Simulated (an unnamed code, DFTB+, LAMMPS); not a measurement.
2H-SiC: properties by level of theory

Reference values: lattice constant a 3.076 Å (measured, room temperature, not corrected to a static lattice; as tabulated in Paulus et al. (1997), arXiv:cond-mat/9701136); lattice parameter c 5.048 Å (measured, room temperature, no zero-point or thermal correction; as tabulated in Paulus et al. (1997), arXiv:cond-mat/9701136).

```json
[
 {"level (code)": "Tersoff SiC_1990.tersoff (LAMMPS)", "lattice constant a (Å)": "3.046", "lattice parameter c (Å)": "4.973"},
 {"level (code)": "Vashishta SiC.vashishta (LAMMPS)", "lattice constant a (Å)": "3.071", "lattice parameter c (Å)": "4.981"},
 {"level (code)": "DFTB cp2k-nonscc (DFTB+)", "lattice constant a (Å)": "3.092", "lattice parameter c (Å)": "5.101"},
 {"level (code)": "PBEsol (unnamed code)", "lattice constant a (Å)": "3.076", "lattice parameter c (Å)": "5.048"},
 {"level (code)": "PBE0 (unnamed code)", "lattice constant a (Å)": "3.070", "lattice parameter c (Å)": "(withheld)"},
 {"level (code)": "Hartree–Fock (unnamed code)", "lattice constant a (Å)": "3.083", "lattice parameter c (Å)": "(withheld)"}
]
```

Fill in the missing entries.


- PBE0 (unnamed code), lattice parameter c (Å): 5.035
- Hartree–Fock (unnamed code), lattice parameter c (Å): 5.056

Differences from the reference values (errors of the level alone only where the reference is corrected to a static lattice):

```csv
level,lattice constant a (%),lattice parameter c (%)
Tersoff SiC_1990.tersoff,-0.98,-1.49
Vashishta SiC.vashishta,-0.16,-1.33
DFTB cp2k-nonscc,+0.52,+1.05
PBEsol,0.00,0.00
PBE0,-0.20,-0.26
Hartree–Fock,+0.23,+0.16
```

Nearest: lattice constant a, not ranked (reference at room or unstated temperature); lattice parameter c, not ranked (reference at room or unstated temperature).

Empirical potentials (Tersoff SiC_1990.tersoff, Vashishta SiC.vashishta) are fitted to chosen data: where that held the value shown, agreement is built in, and what lay outside the fit can be far off.

Caveats: this tight-binding set is not self-consistent in the charges (DFTB cp2k-nonscc). The unnamed code's density-functional and Hartree–Fock values are scalar-relativistic unless marked +SOC, with PAW data made under PBE.

Differences are worked out from the printed values.
